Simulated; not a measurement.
# NH₄ (doublet): trial inputs and their diagnosis at distance N1–H4 along a hydrogen transfer = 1.085 Å

2 inputs are run for NH₄ (doublet) as typed; the log has to tell whether the result can be used and what must change.

The runs use an electronic-structure code, Gaussian basis; the settings change from run to run.

## 1. The system

The geometry derives from fragments relaxed apart (PBE0/def2-TZVP) and kept rigid, so it is no stationary point. A hydrogen atom is moved between rigid fragments.

5 atoms, charge 0, spin multiplicity 2.

Atoms are counted from 1 here; the program's logs count them from 0.

Bond lengths: N1–H2 1.012 Å, N1–H3 1.012 Å, N1–H4 1.085 Å. Angles: H2–N1–H3 107.1°, H2–N1–H4 107.1°, H3–N1–H4 107.1°.

## 2. Try 1

in.yaml

```yaml
crystal:
  periodic: [false, false, false]
  atoms:
    - {symbol: N, position_ang: [-0.153911, -0.031601, -0.049186]}
    - {symbol: H, position_ang: [-0.451190, 0.936233, -0.049186]}
    - {symbol: H, position_ang: [-0.451190, -0.433900, 0.831073]}
    - {symbol: H, position_ang: [0.931089, -0.031600, -0.049187]}
    - {symbol: H, position_ang: [2.110089, -0.031600, -0.049187]}
basis:
  gaussian: {orbitals: 6-31G, fitting: {mean_field: def2-universal-jkfit}}
magnetization: {spin_polarized: false, initial_magnetization: 1}
correlation: {active_space: {window: {electrons: 3, orbitals: 3}, states: [{multiplicity: 2, weights: [1, 1]}], root: 5}}
```

Run with:

```bash
$ dft run in.yaml --threads 1 --pin off --events-out ev --progress --plain --max-ram 2393MiB
```

The program printed:

```text
Error: the active space averages no state 5, counted from zero
```

Wall time 0.06 s (1 thread of AMD EPYC 7R43, shared host).

What is wrong: The run was refused. The root asked for lies beyond the states averaged. To mend it, average more states or name a lower root.

## 3. Try 2

in.yaml

```yaml
crystal:
  periodic: [false, false, false]
  atoms:
    - {symbol: N, position_ang: [-0.153911, -0.031601, -0.049186]}
    - {symbol: H, position_ang: [-0.451190, 0.936233, -0.049186]}
    - {symbol: H, position_ang: [-0.451190, -0.433900, 0.831073]}
    - {symbol: H, position_ang: [0.931089, -0.031600, -0.049187]}
    - {symbol: H, position_ang: [2.110089, -0.031600, -0.049187]}
basis:
  gaussian: {orbitals: def2-SVPD}
magnetization: {spin_polarized: false, initial_magnetization: 1}
correlation: {method: ccsd_t, frozen_orbitals: {"N": 0}}
```

The command is unchanged.

The program printed:

```text
Functional definition: HF
  name "HF"
  cite "Fock, Z. Phys. 61, 126 (1930) doi:10.1007/BF01340294"
  parent pbe
  exchange = exact_x
  correlation = 0
Error: "frozen_orbitals" has no count for H
```

Run time: 0.06 s. Hardware: 1 thread of AMD EPYC 7R43, shared host.

**Diagnosis.** The run was refused. The frozen-orbital counts are incomplete or too large. Cure: leave frozen_orbitals out, or give each element a count that its core has.

## 4. How the runs ended

```
try                      level    ended                                                  cause    time
  1          CASSCF(3,3)/6-31G  refused     the root asked for lies beyond the states averaged  0.06 s
  2  CCSD(T) on ROHF/def2-SVPD  refused  the frozen-orbital counts are incomplete or too large  0.06 s
```

2 refused.
